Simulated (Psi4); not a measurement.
# C2H6S (dimethyl sulfide) at revPBE/cc-pVDZ

Aim: the vertical ionisation energy of C2H6S (dimethyl sulfide) at revPBE/cc-pVDZ, from 2 runs. 

The calculation is run with Psi4 1.11.

1 further run of the same task is left out (set aside as unsound or not needed).

**Experimental background.**

NIST CCCBDB quotes, for the gas: dipole moment 1.5 D.

The runs below are set against these values where they give the same quantity.

## (1) The molecule

C2H6S has 9 atoms, charge 0, and is taken as a singlet. SMILES: `CSC`. Geometry: relaxed at PBE0-D4/def2-TZVP.

Bond lengths: C1–S2 1.795 Å, S2–C3 1.795 Å, C1–H4 1.092 Å, C1–H5 1.090 Å, C1–H6 1.092 Å, C3–H7 1.092 Å, C3–H8 1.090 Å, C3–H9 1.092 Å. Some angles: C1–S2–C3 99.4°, S2–C1–H4 111.2°, S2–C1–H5 107.2°, S2–C1–H6 111.2°, S2–C3–H7 111.2°, S2–C3–H8 107.2°, S2–C3–H9 111.2°, H4–C1–H5 108.7°, H4–C1–H6 109.7°, H5–C1–H6 108.7°.

## (2) Energy and gradient at revPBE/cc-pVDZ

File c2h6s.xyz:

```xyz
9
C2H6S
C     -0.474900     1.046900    -0.732500
S      0.826500    -0.185400    -0.836000
C      0.522600    -1.063400     0.700100
H     -1.461300     0.579200    -0.706700
H     -0.404700     1.666000    -1.627400
H     -0.347400     1.684100     0.145100
H     -0.474300    -1.508800     0.710500
H      1.262800    -1.861300     0.767400
H      0.639300    -0.403800     1.562500
```

File calc.py:

```python
import psi4

psi4.set_memory(1600000000)
psi4.set_num_threads(1)
psi4.set_output_file('c2h6s.out', False)

with open('c2h6s.xyz') as f:
    atoms = ''.join(f.readlines()[2:])
m = psi4.geometry('0 1\n' + atoms + 'symmetry c1\nno_reorient\nno_com')

options = {'basis': 'cc-pVDZ', 'puream': True, 'e_convergence': 1e-09, 'd_convergence': 1e-08, 'scf_type': 'pk', 'dft_radial_points': 99, 'dft_spherical_points': 590}
psi4.set_options(options)

e_tot, wfn = psi4.gradient("revpbe", return_wfn=True)
print('gradient / Eh bohr^-1')
print(e_tot.np.round(6))
print(f'energy = {wfn.energy():.10f} Eh')
```

Started as:

```sh
$ python calc.py
```

c2h6s.out:

```text
[...]
  Running in c1 symmetry.
[...]
  Nuclear repulsion =  111.397065897572247
[...]
  Multiplicity = 1
[...]
  Nalpha       = 17
  Nbeta        = 17
[...]
    Number of basis functions: 76
[...]
   @RKS iter   1:  -477.52892837021113   -3.69243e-02   1.11001e-02 ADIIS/DIIS
[...]
   @RKS iter  11:  -477.91277653654123   -9.66338e-12   4.48443e-09 DIIS
[...]
    Orbital Energies [Eh]
    ---------------------
    Doubly Occupied:
       1A    -88.061351     2A     -9.926115     3A     -9.926092
       4A     -7.662171     5A     -5.680666     6A     -5.676129
       7A     -5.667254     8A     -0.727175     9A     -0.638046
      10A     -0.533403    11A     -0.391297    12A     -0.388080
      13A     -0.378022    14A     -0.357600    15A     -0.320735
      16A     -0.271253    17A     -0.177218
[...]
  @RKS Final Energy:  -477.91277653654123
   => Energetics <=
    Nuclear Repulsion Energy =            111.3970658975722472
    One-Electron Energy =                -877.3802834178475223
    Two-Electron Energy =                 326.7698148124104591
    DFT Exchange-Correlation Energy =     -38.6993738286764284
    Empirical Dispersion Energy =           0.0000000000000000
    VV10 Nonlocal Energy =                  0.0000000000000000
    Total Energy =                       -477.9127765365412301
[...]
 Multipole Moments:
 ------------------------------------------------------------------------------------
     Multipole            Electronic (a.u.)      Nuclear  (a.u.)        Total (a.u.)
 ------------------------------------------------------------------------------------
 L = 1.  Multiply by 2.5417464519 to convert [e a0] to [Debye]
 Dipole X            :        -24.4453889           24.0460091           -0.3993798
 Dipole Y            :          5.5872152           -5.4991030            0.0881122
 Dipole Z            :         24.4433238          -24.0354266            0.4078972
 Magnitude           :                                                    0.5776228
[...]
  -Total Gradient:
     Atom            X                  Y                   Z
    ------   -----------------  -----------------  -----------------
       1        0.001108689569    -0.001169847949     0.000041882407
       2       -0.013085931864     0.002880105375     0.013364124629
       3        0.000115561308     0.000881162005    -0.001346220257
       4        0.011092118778     0.004344193919    -0.000291347911
       5       -0.000536425124    -0.006555107917     0.009201821100
       6       -0.000726579746    -0.007365558694    -0.009311526818
       7        0.010726434225     0.005187440712    -0.000857262964
       8       -0.007581642796     0.008340832694    -0.000911666610
       9       -0.001117250236    -0.006542109869    -0.009884673249
[...]
```

The script printed:

```text
gradient / Eh bohr^-1
[[ 1.1090e-03 -1.1700e-03  4.2000e-05]
 [-1.3086e-02  2.8800e-03  1.3364e-02]
 [ 1.1600e-04  8.8100e-04 -1.3460e-03]
 [ 1.1092e-02  4.3440e-03 -2.9100e-04]
 [-5.3600e-04 -6.5550e-03  9.2020e-03]
 [-7.2700e-04 -7.3660e-03 -9.3120e-03]
 [ 1.0726e-02  5.1870e-03 -8.5700e-04]
 [-7.5820e-03  8.3410e-03 -9.1200e-04]
 [-1.1170e-03 -6.5420e-03 -9.8850e-03]]
energy = -477.9127765365 Eh
```

It took 16 s on 1 thread of AMD EPYC 9R45 (Zen 5), shared host; peak memory 0.91 GiB.

## (3) The doublet cation: the energy at U-revPBE/cc-pVDZ

File c2h6s.json:

```json
{
 "schema_name": "qcschema_input",
 "schema_version": 1,
 "molecule": {
  "schema_name": "qcschema_molecule",
  "schema_version": 2,
  "symbols": ["C", "S", "C", "H", "H", "H", "H", "H", "H"],
  "geometry": [-0.89743094, 1.97835428, -1.38422439, 1.56185864, -0.35035522, -1.57981104, 0.98757087, -2.00953476, 1.32299726, -2.76145679, 1.09452937, -1.33546945, -0.76477216, 3.14828372, -3.0753403, -0.65649086, 3.18248777, 0.27419926, -0.8962971, -2.85121878, 1.34265041, 2.38634615, -3.51734724, 1.45017583, 1.20810191, -0.76307141, 2.95269707],
  "molecular_charge": 1,
  "molecular_multiplicity": 2,
  "fix_symmetry": "c1",
  "fix_com": true,
  "fix_orientation": true
 },
 "driver": "energy",
 "model": {
  "method": "revpbe",
  "basis": "cc-pVDZ"
 },
 "keywords": {
  "reference": "uks",
  "puream": true,
  "e_convergence": 1e-09,
  "d_convergence": 1e-08,
  "scf_type": "pk",
  "dft_radial_points": 99,
  "dft_spherical_points": 590,
  "maxiter": 200,
  "scf_properties": ["QUADRUPOLE", "MULLIKEN_CHARGES", "DIPOLE"]
 }
}
```

Started as:

```sh
$ psi4 --qcschema c2h6s.json -n 1 --memory 1600MB
```

stdout:

```text
[...]
  Running in c1 symmetry.
[...]
  Nuclear repulsion =  111.397065927313164
[...]
  Multiplicity = 2
[...]
  Nalpha       = 17
  Nbeta        = 16
[...]
    Number of basis functions: 76
[...]
   @UKS iter   1:  -477.23445733815311    2.57547e-01   1.10113e-02 ADIIS/DIIS
[...]
   @UKS iter  12:  -477.60332474458266   -1.40972e-11   5.98564e-09 DIIS
[...]
   @S^2 Observed:                7.528790558E-01
[...]
  @UKS Final Energy:  -477.60332474458266
   => Energetics <=
    Nuclear Repulsion Energy =            111.3970659273131645
    One-Electron Energy =                -868.0873221205738446
    Two-Electron Energy =                 317.4677751478725440
    DFT Exchange-Correlation Energy =     -38.3808436991945712
    Empirical Dispersion Energy =           0.0000000000000000
    VV10 Nonlocal Energy =                  0.0000000000000000
    Total Energy =                       -477.6033247445826646
[...]
 Multipole Moments:
 ------------------------------------------------------------------------------------
     Multipole            Electronic (a.u.)      Nuclear  (a.u.)        Total (a.u.)
 ------------------------------------------------------------------------------------
 L = 1.  Multiply by 2.5417464519 to convert [e a0] to [Debye]
 Dipole X            :        -23.6577626           24.0460090            0.3882464
 Dipole Y            :          5.4077580           -5.4991030           -0.0913450
 Dipole Z            :         23.6543009          -24.0354266           -0.3811257
 Magnitude           :                                                    0.5516666
 L = 2.  Multiply by 1.3450342976 to convert [e a0^2] to [Debye ang]
 Quadrupole XX       :        -81.8487486           66.3135166          -15.5352320
 Quadrupole XY       :         43.9352789          -45.5946776           -1.6593987
[...]
  Mulliken Charges: (a.u.)
   Center  Symbol    Alpha    Beta     Spin     Total
       1     C     3.06735  3.08339 -0.01605 -0.15074
       2     S     8.21341  7.33170  0.88171  0.45490
       3     C     3.06734  3.08338 -0.01605 -0.15072
       4     H     0.44705  0.40897  0.03809  0.14398
       5     H     0.43185  0.43283 -0.00099  0.13532
       6     H     0.44705  0.40896  0.03809  0.14399
       7     H     0.44706  0.40897  0.03809  0.14397
       8     H     0.43185  0.43283 -0.00099  0.13532
       9     H     0.44705  0.40897  0.03808  0.14398
   Total alpha = 17.00000, Total beta = 16.00000, Total charge =  1.00000
[...]
```

The result, in JSON:

```text
{
 "driver": "energy",
 "model": {
  "method": "revpbe",
  "basis": "cc-pVDZ"
 },
 "success": true,
 "return_result": -477.60332474458266,
 "properties": {
  "calcinfo_nbasis": 76,
  "calcinfo_nmo": 76,
  "calcinfo_nalpha": 17,
  "calcinfo_nbeta": 16,
  "calcinfo_natom": 9,
  "nuclear_repulsion_energy": 111.39706592731316,
  "return_energy": -477.60332474458266,
  "scf_one_electron_energy": -868.0873221205738,
  "scf_two_electron_energy": 317.46777514787254,
  "scf_xc_energy": -38.38084369919457,
  "scf_dipole_moment": [0.3882464107471648, -0.09134501368559, -0.38112572999490624],
  "scf_total_energy": -477.60332474458266,
  "scf_iterations": 12
 }
}
```

It took 19 s on 1 thread of AMD EPYC 9R45 (Zen 5), shared host; peak memory 0.91 GiB.

## (4) Summary of results

At revPBE/cc-pVDZ:

```
                                          quantity          value
                       singlet C2H6S: total energy  -477.91278 Eh
                      singlet C2H6S: dipole moment         1.47 D
                        singlet C2H6S: HOMO energy       -4.82 eV
                        singlet C2H6S: LUMO energy        0.62 eV
                      singlet C2H6S: HOMO–LUMO gap        5.44 eV
           singlet C2H6S: largest force on an atom     0.973 eV/Å
                      doublet cation: total energy  -477.60332 Eh
doublet cation: HOMO energy (highest over α and β)      -13.43 eV
 doublet cation: LUMO energy (lowest over α and β)      -11.90 eV
                              doublet cation: ⟨S²⟩          0.753
vertical ionisation energy (to the doublet cation)       8.421 eV
```

**Reading.** The vertical ionisation energy comes to 8.42 eV (812 kJ/mol). The largest force (singlet C2H6S) is 0.97 eV/Å: the shape isn't a stationary point for this species at this level. −ε(HOMO) before ionisation, 4.82 eV, is 3.60 eV below this ionisation energy. At revPBE/cc-pVDZ: Experiment gives 1.50 D for the dipole moment (NIST CCCBDB), so the computed value is 0.03 D (2.1 %) too low. Mulliken charges (doublet cation) run from -0.15 on C1 to +0.45 on S2; they depend strongly on the basis.
